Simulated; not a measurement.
System: chalcopyrite AgGaSe2. Method: CAM-B3LYP (PAW).

Settings: plane-wave cutoff 460 eV, 6×6×6 k mesh, Fermi–Dirac smearing 0.01 eV, no spin polarisation, scalar-relativistic PAW data made under PBE.

Cell (measured lattice):

Space group I-42d (No. 122); a = 5.992 Å, b = 5.992 Å, c = 10.883 Å, α = 90.00°, β = 90.00°, γ = 90.00°

```tsv
atom	site	symmetry	x	y	z
Ga	4b	-4..	0.0000	0.0000	0.5000
Ag	4a	-4..	0.0000	0.0000	0.0000
Se	8d	.2.	0.2883	0.2500	0.1250
```
(The calculation used a cell of 8 atoms; values per cell refer to that cell.)

Estimate the band gap that the calculation returns.


- band gap = 4.01 eV (on the SCF k mesh)

Measured, for comparison: band gap 1.83 eV (temperature not stated, no zero-point or thermal correction, direct or pseudo-direct at Γ; as tabulated in Ghosh et al. (2024), arXiv:2401.16805).

Note: cell and atoms aren't relaxed at this level (largest force component 0.18 eV/Å, pressure 2.5 GPa).

Spin–orbit coupling is not included.

The computed numbers hold no vibrational or temperature effects.
